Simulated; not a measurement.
In r²SCAN in a plane-wave PAW code, Fe in the bcc (W type) structure (Im-3m) relaxes to a = 2.866 Å.

Electronic character: metallic (no gap). The magnetic state found is ferromagnetic. The net moment is 2.65 μB per atom.

An equation-of-state fit gives a bulk modulus of 176 GPa. The relaxed-ion elastic constants in GPa are C11 = 220, C12 = 150, C44 = 99.6. The elastic constants imply a Debye temperature near 423 K.

Measured, for comparison: a (Å) 2.853 [static lattice; 0 K; as given in Daniel Mejia-Rodriguez, S. B. Trickey, Physical review. B. (2018), arXiv:1807.09216] against 2.866; B₀ (GPa) 174 [static lattice; 0 K; as given in H. Levämäki, M. P. J. Punkkinen, K. Kokko et al., Physical Review B (2014), arXiv:1402.3671] against 176; C11 (GPa) 243 [0 K or low temperature; 4 K; as given in Xianwei Sha, R. E. Cohen, Physical Review B (2006), arXiv:cond-mat/0612308] against 220. The calculation is for a static lattice.

Symmetry was held in the r²SCAN relaxation. Spin order of the final state: ferromagnetic, chosen from 4 collinear starts compared on coarse meshes (ties went to the first, and starts can fall back to one state), not a proven ground state. Textbook magnetic order: ferromagnetic. Other orbital occupations within this spin state were not tried. For itinerant 3d metals, meta-GGAs of the SCAN family and hybrids are commonly reported to give too large moments. As this level gives no gap, shear constants depend on the k-mesh and smearing (Fermi–Dirac, 0.1 eV here).

Potentials: the later of the program's two PAW sets.
